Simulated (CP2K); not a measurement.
**C4H6 (SMILES C=C1CC1): B3LYP/6-31G(d) (spherical functions)**

Aim: the energy change on altering one bond length of C4H6 at B3LYP/6-31G* (spherical functions), from 2 runs. 

The results are computed with CP2K 2026.2.

2 further runs of the same task are left out: 2 set aside as unsound or not needed.

**Measured values to compare with.**

NIST CCCBDB quotes, for the gas: dipole moment 0.4 D.

How close the calculation comes is told below.

## (1) The molecule

C4H6 has 10 atoms, charge 0, and is taken as a singlet. SMILES: `C=C1CC1`. The coordinates come from a PBE0-D4/def2-TZVP relaxation.

Bond lengths: C1–C2 1.314 Å, C2–C3 1.458 Å, C2–C4 1.458 Å, C3–C4 1.528 Å, C1–H5 1.085 Å, C1–H6 1.085 Å, C3–H7 1.085 Å, C3–H8 1.085 Å, C4–H9 1.085 Å, C4–H10 1.085 Å. Some angles: C1–C2–C3 148.4°, C1–C2–C4 148.4°, C3–C2–C4 63.2°, C2–C3–C4 58.4°, C2–C4–C3 58.4°, C2–C1–H5 121.2°, C2–C1–H6 121.2°, C2–C3–H7 118.7°, C2–C3–H8 118.7°, C4–C3–H7 117.7°.

## (2) The energy at B3LYP/6-31G(d) (spherical functions)

File run.inp:

```
&FORCE_EVAL
 METHOD Quickstep
 &DFT
  BASIS_SET_FILE_NAME ./6_31gs.basis
  POTENTIAL_FILE_NAME POTENTIAL
  CHARGE 0
  MULTIPLICITY 1
  &QS
   METHOD GAPW
   EPS_DEFAULT 1.0E-10
  &END QS
  &MGRID
   CUTOFF 280
   REL_CUTOFF 50
   NGRIDS 4
  &END MGRID
  &POISSON
   PERIODIC NONE
   POISSON_SOLVER MULTIPOLE
  &END POISSON
  &SCF
   SCF_GUESS ATOMIC
   EPS_SCF 1.0E-07
   MAX_SCF 80
   ADDED_MOS 10
   &DIAGONALIZATION
    ALGORITHM STANDARD
   &END DIAGONALIZATION
   &MIXING
    METHOD DIRECT_P_MIXING
    ALPHA 0.4
   &END MIXING
  &END SCF
  &XC
   &XC_FUNCTIONAL
    &HYB_GGA_XC_B3LYP
    &END HYB_GGA_XC_B3LYP
   &END XC_FUNCTIONAL
   &HF
    FRACTION 0.2
    &SCREENING
     EPS_SCHWARZ 1.0E-10
     SCREEN_ON_INITIAL_P F
    &END SCREENING
    &INTERACTION_POTENTIAL
     POTENTIAL_TYPE COULOMB
    &END INTERACTION_POTENTIAL
    &MEMORY
     MAX_MEMORY 1050
    &END MEMORY
   &END HF
  &END XC
  &PRINT
   &MOMENTS
    PERIODIC F
    REFERENCE COM
    MAX_MOMENT 1
   &END MOMENTS
   &MO ON
    ENERGIES T
    OCCUPATION_NUMBERS T
    NDIGITS 6
    &EACH
     QS_SCF 0
    &END EACH
    ADD_LAST NUMERIC
   &END MO
   &LOWDIN ON
   &END LOWDIN
   &HIRSHFELD OFF
   &END HIRSHFELD
  &END PRINT
 &END DFT
 &SUBSYS
  &CELL
   ABC [angstrom] 10.4 10.7 10.5
   PERIODIC NONE
  &END CELL
  &COORD
   C     -1.246550     0.749310    -0.827290
   C     -0.267200     0.160900    -0.177320
   C      0.559730    -1.024530     0.014480
   C      0.756050     0.233700     0.858730
   H     -1.784520     0.237140    -1.617880
   H     -1.546990     1.765000    -0.593050
   H      0.122140    -1.892780     0.496620
   H      1.316520    -1.257730    -0.727620
   H      1.642590     0.831980     0.674530
   H      0.448240     0.197000     1.898790
  &END COORD
  &TOPOLOGY
   &CENTER_COORDINATES
   &END CENTER_COORDINATES
  &END TOPOLOGY
  &KIND C
   BASIS_SET 6-31Gs
   POTENTIAL ALL
   LEBEDEV_GRID 194
   RADIAL_GRID 100
  &END KIND
  &KIND H
   BASIS_SET 6-31Gs
   POTENTIAL ALL
   LEBEDEV_GRID 194
   RADIAL_GRID 100
  &END KIND
 &END SUBSYS
&END FORCE_EVAL

&GLOBAL
 PROJECT_NAME run
 RUN_TYPE ENERGY
 PRINT_LEVEL MEDIUM
&END GLOBAL
```

On the command line:

```
OMP_NUM_THREADS=1 cp2k.psmp -i run.inp > run.out 2>&1
```

Output:

```text
CP2K| version string:                                       CP2K version 2026.2
 CP2K| Input file name                                                   run.inp

 GLOBAL| Basis set file name                                      ./6_31gs.basis
 GLOBAL| Potential file name                                           POTENTIAL
 GLOBAL| Coordinate file name                                      __STD_INPUT__
 GLOBAL| Method name                                                        CP2K
 GLOBAL| Project name                                                        run
 GLOBAL| Run type                                                         ENERGY
 GLOBAL| FFT library                                                       FFTW3
 GLOBAL| Diagonalization library                                       ScaLAPACK
 GLOBAL| Global print level                                               MEDIUM
 GLOBAL| Total number of message passing processes                             1
 GLOBAL| Number of threads for this process                                    1
 GLOBAL| CPU model name                                                  UNKNOWN

 CELL| Volume [angstrom^3]:                                          1168.440000
 CELL| Vector a [angstrom]:      10.400     0.000     0.000   |a| =    10.400000
 CELL| Vector b [angstrom]:       0.000    10.700     0.000   |b| =    10.700000
 CELL| Vector c [angstrom]:       0.000     0.000    10.500   |c| =    10.500000
 CELL| Angle (b,c), alpha [degree]:                                    90.000000
 CELL| Angle (a,c), beta  [degree]:                                    90.000000
 CELL| Angle (a,b), gamma [degree]:                                    90.000000
 CELL| Numerically orthorhombic:                                             YES
 CELL| Periodicity                                                          NONE

 GENERATE|  Preliminary Number of Bonds generated:                             0
 GENERATE|  Achieved consistency in connectivity generation.

 PW_GRID| Information for grid number                                          1
 PW_GRID| Cutoff [a.u.]                                                     27.8
 PW_GRID| spherical cutoff:                                                   NO
 PW_GRID|   Bounds   1              0      49                Points:          50
 PW_GRID|   Bounds   2              0      49                Points:          50
 PW_GRID|   Bounds   3              0      49                Points:          50
 PW_GRID| Volume element (a.u.^3)  0.6308E-01     Volume (a.u.^3)      7885.0241
 PW_GRID| Grid span                                                    HALFSPACE

 DFT| Spin restricted Kohn-Sham (RKS) calculation                            RKS
 DFT| Multiplicity                                                             1
 DFT| Number of spin states                                                    1
 DFT| Charge                                                                   0
 DFT| Self-interaction correction (SIC)                                       NO
 DFT| Cutoffs: density                                              1.000000E-10
 DFT|          gradient                                             1.000000E-10
 DFT|          tau                                                  1.000000E-10
 DFT|          cutoff_smoothing_range                               0.000000E+00
 DFT| XC density smoothing                                                  NONE
 DFT| XC derivatives                                                          PW

 FUNCTIONAL| HYB_GGA_XC_B3LYP:
 FUNCTIONAL| {scale=1.000, spin-unpolarized}

[... 182 lines left out ...]
  Step     Update method      Time    Convergence         Total energy    Change
[... 1 line left out ...]
  Decoupling Energy:                                               0.0000021583
[... 2 lines left out ...]
  Decoupling Energy:                                               0.0000047151
[... 1 line left out ...]
  Decoupling Energy:                                               0.0000074472
[... 1 line left out ...]
  Decoupling Energy:                                               0.0000087184
[... 1 line left out ...]
  Decoupling Energy:                                               0.0000093307
[... 1 line left out ...]
  Decoupling Energy:                                               0.0000097422
     6 DIIS/Diag.  0.16E-02    1.1     0.03974561      -156.0111757185  3.73E-02
  Decoupling Energy:                                               0.0000102543
     7 DIIS/Diag.  0.65E-03    1.1     0.00025319      -155.9582217883  5.30E-02
  Decoupling Energy:                                               0.0000102888
     8 DIIS/Diag.  0.99E-03    1.1     0.00066471      -155.9582198310  1.96E-06
  Decoupling Energy:                                               0.0000102483
     9 DIIS/Diag.  0.12E-03    1.1     0.00008500      -155.9582230845 -3.25E-06
  Decoupling Energy:                                               0.0000102181
    10 DIIS/Diag.  0.22E-04    1.1     0.00000807      -155.9582231272 -4.27E-08
  Decoupling Energy:                                               0.0000102263
    11 DIIS/Diag.  0.52E-05    1.1     0.00000371      -155.9582231279 -7.67E-10
  Decoupling Energy:                                               0.0000102242
    12 DIIS/Diag.  0.41E-05    1.1     0.00000179      -155.9582231279 -8.13E-12
  Decoupling Energy:                                               0.0000102254
    13 DIIS/Diag.  0.32E-06    1.1     0.00000016      -155.9582231280 -1.43E-11
  Decoupling Energy:                                               0.0000102253
    14 DIIS/Diag.  0.88E-07    1.1     0.00000005      -155.9582231280 -3.41E-13

  *** SCF run converged in    14 steps ***

  Electronic density on regular grids:        -22.8389927107        7.1610072893
  Core density on regular grids:               30.0000000000        0.0000000000
  Hard and soft densities (Lebedev):          -53.6577709775      -46.4967634387
  Total Rho_soft + Rho1_hard - Rho1_soft      -30.0000002495
  Total charge density (r-space):              -0.0000002495
  Total Rho_soft + Rho0_soft (g-space):        -0.0000052086

  Overlap energy of the core charge distribution:               0.00001356224197
  Self energy of the core charge distribution:               -124.91383022942121
  Core Hamiltonian energy:                                    -26.10558088110345
  Hartree energy:                                              50.71325607489034
  Exchange-correlation energy:                                 -7.98668480106239
  Hartree-Fock Exchange energy:                                -4.57541857184014

  GAPW| Exc from hard and soft atomic rho1:                   -11.40482426041861
  GAPW| local Eh = 1 center integrals:                        -31.68515402124569

  Total energy:                                              -155.95822312795917

 MO| EIGENVALUES AND OCCUPATION NUMBERS
 MO|
 MO|  Index      Eigenvalue [a.u.]        Eigenvalue [eV]             Occupation
 MO|      1             -10.188252            -277.236447               2.000000
 MO|      2             -10.182229            -277.072551               2.000000
 MO|      3             -10.182114            -277.069420               2.000000
[... 21 lines of this table left out ...]
 MO|     25               0.298630               8.126142               0.000000
 MO| Sum:                                                              30.000000
 MO| E(Fermi):           -0.252347 a.u.         -6.866710 eV
 MO| Band gap:            0.269518 a.u.          7.333963 eV

 !-----------------------------------------------------------------------------!
                     Mulliken Population Analysis

 #  Atom  Element  Kind  Atomic population                           Net charge
       1     C        1          6.428361                             -0.428361
       2     C        1          5.776534                              0.223466
       3     C        1          6.358706                             -0.358706
[... 6 lines of this table left out ...]
      10     H        2          0.838096                              0.161904
 # Total charge                             30.000000                 -0.000000

 !-----------------------------------------------------------------------------!

 LOWDIN POPULATION ANALYSIS

 #  Atom  Element  Kind  Atomic population                           Net charge
       1     C        1          6.283205                             -0.283205
       2     C        1          6.024296                             -0.024296
       3     C        1          6.256429                             -0.256429
[... 6 lines of this table left out ...]
      10     H        2          0.861094                              0.138906
 # Total charge                             30.000000                  0.000000

 ELECTRIC/MAGNETIC MOMENTS
  Reference Point [Bohr]              9.88458158     10.27665838      9.60513060
  Charges
    Electronic=    -30.00000000    Core=    30.00000000    Total=    -0.00000000
  Dipoles are based on the traditional operator.
  Dipole moment [Debye]
    X=  0.3115244E+00 Y= -0.1880283E+00 Z=  0.2081565E+00  Total=      0.4192030

 ENERGY| Total FORCE_EVAL ( QS ) energy [hartree]           -155.958223127959172

 MEMORY| Estimated peak process memory [MiB]                                 640

 -------------------------------------------------------------------------------
 ----                             MULTIGRID INFO                            ----
 -------------------------------------------------------------------------------
 count for grid        1:           1708          cutoff [a.u.]          140.00
 count for grid        2:            431          cutoff [a.u.]           46.67
 count for grid        3:             99          cutoff [a.u.]           15.56
 count for grid        4:             12          cutoff [a.u.]            5.19
 total gridlevel count  :           2250

 -------------------------------------------------------------------------------
 -                                                                             -
 -                                T I M I N G                                  -
 -                                                                             -
 -------------------------------------------------------------------------------
 SUBROUTINE                       CALLS  ASD         SELF TIME        TOTAL TIME
                                MAXIMUM       AVERAGE  MAXIMUM  AVERAGE  MAXIMUM
 CP2K                                 1  1.0    0.014    0.014   17.164   17.164
 qs_energies                          1  2.0    0.000    0.000   16.891   16.891
 scf_env_do_scf                       1  3.0    0.000    0.000   16.746   16.746
 scf_env_do_scf_inner_loop           14  4.0    0.001    0.001   16.746   16.746
 qs_ks_update_qs_env                 14  5.0    0.000    0.000   15.588   15.588
 rebuild_ks_matrix                   14  6.0    0.000    0.000   15.587   15.587
 qs_ks_build_kohn_sham_matrix        14  7.0    0.002    0.002   15.587   15.587
 qs_vxc_create                       14  8.0    0.000    0.000    8.160    8.160
 xc_vxc_pw_create                    14  9.0    0.081    0.081    8.160    8.160
 xc_functional_eval                 294 10.0    0.002    0.002    7.138    7.138
 libxc_lda_eval                     294 11.0    7.132    7.132    7.136    7.136
 xc_rho_set_and_dset_create          14 10.0    0.054    0.054    6.072    6.072
 fft_wrap_pw1pw2                    257 10.3    0.003    0.003    5.006    5.006
 fft_wrap_pw1pw2_140                170 11.7    0.045    0.045    4.864    4.864
 calculate_vxc_atom                  14  8.0    0.282    0.282    3.581    3.581
 -------------------------------------------------------------------------------

 -------------------------------------------------------------------------------
```

Wall time 18 s (1 thread of Arm Neoverse V2, shared host); peak memory 0.62 GiB.

(Part 1 of 2 ends here.)
